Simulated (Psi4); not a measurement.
# C2H2F2 (SMILES C=C(F)F) at wB97X/aug-cc-pVDZ

Aim: the vertical ionisation energy of C2H2F2 at wB97X/aug-cc-pVDZ, from 2 runs. 

Program for the calculation: Psi4 1.11.

3 further runs of the same task are left out: 3 set aside as unsound or not needed.

**The experiment to reproduce.**

NIST CCCBDB quotes, for the gas: dipole moment 1.38 D.

The runs below are set against these values where they give the same quantity.

## 1. Starting point

C2H2F2: 6 atoms, total charge 0, spin state singlet. SMILES: `C=C(F)F`. The shape is that of a PBE0-D4/def2-TZVP optimisation.

Bond lengths: C1–C2 1.315 Å, C2–F3 1.313 Å, C2–F4 1.313 Å, C1–H5 1.079 Å, C1–H6 1.079 Å. Angles: C1–C2–F3 125.2°, C1–C2–F4 125.2°, F3–C2–F4 109.6°, C2–C1–H5 119.7°, C2–C1–H6 119.7°, H5–C1–H6 120.6°.

## 2. Energy and forces at wB97X/aug-cc-pVDZ

Contents of c2h2f2.xyz:

```xyz
6
C2H2F2
C     -0.115900     0.471000    -0.544400
C      0.105000    -0.394600     0.420100
F     -0.454900    -0.363600     1.607600
F      0.919200    -1.422100     0.343000
H      0.394200     0.360600    -1.488400
H     -0.805600     1.284800    -0.384200
```

Contents of calc.py:

```python
import psi4

psi4.set_memory('1600 MB')
psi4.set_num_threads(1)
psi4.set_output_file('psi4.out', False)

with open('c2h2f2.xyz') as f:
    atoms = ''.join(f.readlines()[2:])
m = psi4.geometry('0 1\n' + atoms + 'symmetry c1')

psi4.set_options({
    'basis': 'aug-cc-pVDZ',
    'puream': True,
    'e_convergence': 1e-09,
    'd_convergence': 1e-08,
    'scf_type': 'pk',
    'dft_radial_points': 99,
    'dft_spherical_points': 590,
})

e_tot, wfn = psi4.gradient('WB97X', return_wfn=True)
print('gradient / Eh bohr^-1')
print(e_tot.np.round(6))
print(f'energy = {wfn.energy():.10f} Eh')
```

Command:

```
python calc.py
```

psi4.out:

```text
[...]
  Running in c1 symmetry.
[...]
  Nuclear repulsion =  118.253191627133290
[...]
  Multiplicity = 1
[...]
  Nalpha       = 16
  Nbeta        = 16
[...]
    Number of basis functions: 110
[...]
   @RKS iter   1:  -276.87968592833300   -3.98245e-01   5.23843e-03 DIIS/ADIIS
[...]
   @RKS iter  11:  -277.03633166919650   -4.09273e-12   3.01779e-09 DIIS
[...]
    Orbital Energies [Eh]
    ---------------------
    Doubly Occupied:
       1A    -24.816957     2A    -24.816953     3A    -10.452880
       4A    -10.282388     5A     -1.437197     6A     -1.372676
       7A     -0.925238     8A     -0.775900     9A     -0.710444
      10A     -0.655413    11A     -0.649283    12A     -0.571692
      13A     -0.565918    14A     -0.553130    15A     -0.528961
      16A     -0.375417
[...]
  @RKS Final Energy:  -277.03633166919650
   => Energetics <=
    Nuclear Repulsion Energy =            118.2531916271332904
    One-Electron Energy =                -616.0534530904482153
    Two-Electron Energy =                 243.9741265616716248
    DFT Exchange-Correlation Energy =     -23.2101967675531888
    Empirical Dispersion Energy =           0.0000000000000000
    VV10 Nonlocal Energy =                  0.0000000000000000
    Total Energy =                       -277.0363316691964997
[...]
 Multipole Moments:
 ------------------------------------------------------------------------------------
     Multipole            Electronic (a.u.)      Nuclear  (a.u.)        Total (a.u.)
 ------------------------------------------------------------------------------------
 L = 1.  Multiply by 2.5417464519 to convert [e a0] to [Debye]
 Dipole X            :          0.7380659           -0.8221528           -0.0840869
 Dipole Y            :         -2.8918966            3.2212958            0.3293992
 Dipole Z            :          3.2223532           -3.5894198           -0.3670665
 Magnitude           :                                                    0.5003122
[...]
  -Total Gradient:
     Atom            X                  Y                   Z
    ------   -----------------  -----------------  -----------------
       1        0.000595433128    -0.002272786664     0.002510618594
       2        0.001276712967    -0.005005803797     0.005576317319
       3        0.005477780915    -0.000042667441    -0.012054980324
       4       -0.008126639669     0.010431868278     0.000472704310
       5       -0.002468330612     0.000645768294     0.004376611652
       6        0.003241997354    -0.003744243395    -0.000894849101
[...]
```

The script printed:

```text
gradient / Eh bohr^-1
[[ 5.9500e-04 -2.2730e-03  2.5110e-03]
 [ 1.2770e-03 -5.0060e-03  5.5760e-03]
 [ 5.4780e-03 -4.3000e-05 -1.2055e-02]
 [-8.1270e-03  1.0432e-02  4.7300e-04]
 [-2.4680e-03  6.4600e-04  4.3770e-03]
 [ 3.2420e-03 -3.7440e-03 -8.9500e-04]]
energy = -277.0363316692 Eh
```

Wall time 51 s (1 thread of Intel Xeon Platinum 8488C (Sapphire Rapids), shared host); peak memory 0.69 GiB.

## 3. The doublet cation: a single-point energy at U-wB97X/aug-cc-pVDZ

Contents of job.dat:

```
memory 1.6 GB

molecule mol {
  1 2
  C     -0.21901926     0.89006100    -1.02876690
  C      0.19842124    -0.74568593     0.79387394
  F     -0.85963641    -0.68710442     3.03792372
  F      1.73703625    -2.68737952     0.64817606
  H      0.74493004     0.68143524    -2.81266836
  H     -1.52236337     2.42792012    -0.72603278
  units au
  symmetry c1
  no_reorient
  no_com
}

set globals {
  basis aug-cc-pVDZ
  reference uks
  puream true
  e_convergence 1e-09
  d_convergence 1e-08
  scf_type pk
  dft_radial_points 99
  dft_spherical_points 590
  maxiter 200
}

e, wfn = energy('wb97x', return_wfn=True)
oeprop(wfn, 'QUADRUPOLE', 'DIPOLE', 'MAYER_INDICES', title='WB97X')
print_variables()
```

Command:

```
psi4 -n 1 job.dat job.out
```

job.out:

```text
[...]
  Running in c1 symmetry.
[...]
  Nuclear repulsion =  118.253191779495253
[...]
  Multiplicity = 2
[...]
  Nalpha       = 16
  Nbeta        = 15
[...]
    Number of basis functions: 110
[...]
   @UKS iter   1:  -276.57626244878344   -9.48217e-02   3.55974e-03 DIIS/ADIIS
[...]
   @UKS iter  13:  -276.65271216812408   -4.26326e-12   5.05505e-09 DIIS
[...]
   @S^2 Observed:                7.525827689E-01
[...]
    Orbital Energies [Eh]
    ---------------------
    Alpha Occupied:
       1A    -25.110442     2A    -25.110439     3A    -10.796305
       4A    -10.634024     5A     -1.724959     6A     -1.657858
       7A     -1.271254     8A     -1.061761     9A     -0.997082
      10A     -0.951349    11A     -0.950108    12A     -0.857374
      13A     -0.853349    14A     -0.845621    15A     -0.814271
      16A     -0.716744
    Alpha Virtual:
      17A     -0.214601    18A     -0.116355    19A     -0.085893
      20A     -0.071797    21A     -0.062183    22A     -0.055579
      23A     -0.032354    24A     -0.019134    25A     -0.006687
[...]
  @UKS Final Energy:  -276.65271216812408
   => Energetics <=
    Nuclear Repulsion Energy =            118.2531917794952534
    One-Electron Energy =                -606.5363012129964773
    Two-Electron Energy =                 234.6544149617684525
    DFT Exchange-Correlation Energy =     -23.0240176963912759
    Empirical Dispersion Energy =           0.0000000000000000
    VV10 Nonlocal Energy =                  0.0000000000000000
    Total Energy =                       -276.6527121681240828
[...]
 Multipole Moments:
 ------------------------------------------------------------------------------------
     Multipole            Electronic (a.u.)      Nuclear  (a.u.)        Total (a.u.)
 ------------------------------------------------------------------------------------
 L = 1.  Multiply by 2.5417464519 to convert [e a0] to [Debye]
 Dipole X            :         -7.0592305            6.9955771           -0.0636534
 Dipole Y            :         26.6758848          -26.3947497            0.2811351
 Dipole Z            :        -28.5771058           28.2268391           -0.3502667
 Magnitude           :                                                    0.4536248
 L = 2.  Multiply by 1.3450342976 to convert [e a0^2] to [Debye ang]
 Quadrupole XX       :        -50.6190478           37.2029808          -13.4160671
 Quadrupole XY       :         41.2201522          -41.9426986           -0.7225464
[...]
```

It took 42 s on 1 thread of Intel Xeon Platinum 8488C (Sapphire Rapids), shared host; peak memory 0.69 GiB.

## 4. What came out

Level: wB97X/aug-cc-pVDZ.

| quantity | value |
| --- | --- |
| singlet C2H2F2: total energy | -277.03633 Eh |
| singlet C2H2F2: dipole moment | 1.27 D |
| singlet C2H2F2: HOMO energy | -10.22 eV |
| singlet C2H2F2: LUMO energy | 1.27 eV |
| singlet C2H2F2: HOMO–LUMO gap | 11.48 eV |
| singlet C2H2F2: largest force on an atom | 0.681 eV/Å |
| doublet cation: total energy | -276.65271 Eh |
| doublet cation: HOMO energy (highest over α and β) | -19.50 eV |
| doublet cation: LUMO energy (lowest over α and β) | -10.70 eV |
| doublet cation: ⟨S²⟩ | 0.753 |
| vertical ionisation energy (to the doublet cation) | 10.439 eV |

**Reading.** The vertical ionisation energy comes to 10.44 eV (241 kcal/mol). The largest force (singlet C2H2F2) is 0.68 eV/Å: the shape isn't a stationary point for this species at this level. −ε(HOMO) before ionisation, 10.22 eV, is 0.22 eV below this ionisation energy. At wB97X/aug-cc-pVDZ: The measured dipole moment is 1.38 D (NIST CCCBDB); the computed value is 0.11 D (8 %) too low.
